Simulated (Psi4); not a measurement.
dihydrogen (H$_{2}$), singlet, at the geometry of the source list; B3LYP/def2-SVP, TDDFT in Psi4.

Here is a job for Psi4.
```
memory 2 GB

molecule mol {
0 1
H     0.000000    0.000000    0.368583
H     0.000000    0.000000   -0.368583
symmetry c1
}

set {
  basis def2-svp
  reference rks
  puream true
  save_jk true
  tdscf_states [5]
  tdscf_tda false
  d_convergence 1e-8
}

energy('td-b3lyp')
print_variables()
```

It wrote (shortened):

```
   => Loading Basis Set <=

    Name: DEF2-SVP
    Role: ORBITAL
    Keyword: BASIS

         ---------------------------------------------------------
                                   SCF
               by Justin Turney, Rob Parrish, Andy Simmonett
                          and Daniel G. A. Smith
                              RKS Reference
         ---------------------------------------------------------

  ==> Geometry <==

    Molecular point group: c1
    Full point group: D_inf_h

    Geometry (in Angstrom), charge = 0, multiplicity = 1:

       Center              X                  Y                   Z               Mass
    ------------   -----------------  -----------------  -----------------  -----------------
         H            0.000000000000     0.000000000000     0.368583000000     1.007825032230
         H            0.000000000000     0.000000000000    -0.368583000000     1.007825032230

  Running in c1 symmetry.

  Rotational constants: A = ************  B =     61.56172  C =     61.56172 [cm^-1]
  Rotational constants: A = ************  B = 1845573.99202  C = 1845573.99202 [MHz]
  Nuclear repulsion =    0.717853523724643

  Charge       = 0
  Multiplicity = 1
  Electrons    = 2
  Nalpha       = 1
  Nbeta        = 1

  ==> Algorithm <==

  SCF Algorithm Type is DF.
  DIIS enabled.
  MOM disabled.
  Fractional occupation disabled.
  Guess Type is SAD.
  Energy threshold   = 1.00e-06
  Density threshold  = 1.00e-08
  Integral threshold = 1.00e-12

  ==> Primary Basis <==

  Basis Set: DEF2-SVP
    Blend: DEF2-SVP
    Number of shells: 6
    Number of basis functions: 10
    Number of Cartesian functions: 10
    Spherical Harmonics?: true
    Max angular momentum: 1

  ==> DFT Potential <==

   => LibXC <=

    Version 7.1.2
    S. Lehtola, C. Steigemann, M. J. T. Oliveira, and M. A. L. Marques,  SoftwareX 7, 1–5 (2018) (10.1016/j.softx.2017.11.002)

   => Composite Functional: B3LYP <=

    B3LYP Hyb-GGA Exchange-Correlation Functional

    P. J. Stephens, F. J. Devlin, C. F. Chabalowski, and M. J. Frisch,  J. Phys. Chem. 98, 11623 (1994) (10.1021/j100096a001)

    Deriv               =              1
    GGA                 =           TRUE
    Meta                =          FALSE

    Exchange Hybrid     =           TRUE
    MP2 Hybrid          =          FALSE

   => Exchange Functionals <=

    0.0800   Slater exchange
    0.7200         Becke 88

   => Exact (HF) Exchange <=

    0.2000               HF

[...]
  @DF-RKS Final Energy:    -1.17344549291802
    Total Energy =                         -1.1734454929180245
[...]
     2        A->A (1 A)       0.77797         21.16962       -0.39548         0.0000          0.0000         -0.0000          0.0000
     3        A->A (1 A)       1.17604         32.00173        0.00260         0.1573          0.1286          0.0000          0.0000
     4        A->A (1 A)       1.58735         43.19397        0.41390         0.8586          0.3229          0.0000          0.0000
     5        A->A (1 A)       1.58735         43.19397        0.41390         0.8586          0.3229         -0.0000         -0.0000

Contributing excitations and de-excitations
Only contributions with abs(coeff) > 1.00e-01 will be printed:

Excited State    1 (1 A):   0.49605 au   91.85 nm f = 0.4980
  Sums of squares: Xssq =  1.005679e+00; Yssq =  5.678957e-03; Xssq - Yssq =  1.000000e+00
      1a  ->   2a     0.998540 (99.708%)

Excited State    2 (1 A):   0.77797 au   58.57 nm f = 0.0000
  Sums of squares: Xssq =  1.004299e+00; Yssq =  4.299175e-03; Xssq - Yssq =  1.000000e+00
      1a  ->   3a     1.001745 (100.349%)

Excited State    3 (1 A):   1.17604 au   38.74 nm f = 0.1573
  Sums of squares: Xssq =  1.005493e+00; Yssq =  5.493324e-03; Xssq - Yssq =  1.000000e+00
      1a  ->   4a     0.997889 (99.578%)

Excited State    4 (1 A):   1.58735 au   28.70 nm f = 0.8586
  Sums of squares: Xssq =  1.001006e+00; Yssq =  1.005746e-03; Xssq - Yssq =  1.000000e+00
      1a  ->   5a     0.997697 (99.540%)

Excited State    5 (1 A):   1.58735 au   28.70 nm f = 0.8586
  Sums of squares: Xssq =  1.001006e+00; Yssq =  1.005746e-03; Xssq - Yssq =  1.000000e+00
      1a  ->   6a     0.997697 (99.540%)

******************************************************************************************
**********                               WARNING                                **********
**********       The names of excited state variables changed between 1.5       **********
**********     and 1.6. For a quick solution, remove the symmetry specifier     **********
**********   from the variable name. For full details, see 'Notes on Psivars'   **********
**********                        in the documentation.                         **********
******************************************************************************************

  Variable Map:
  ----------------------------------------------------------------------------
[...]
  Array Variable Map:
  ----------------------------------------------------------------------------
[...]
[...]
```
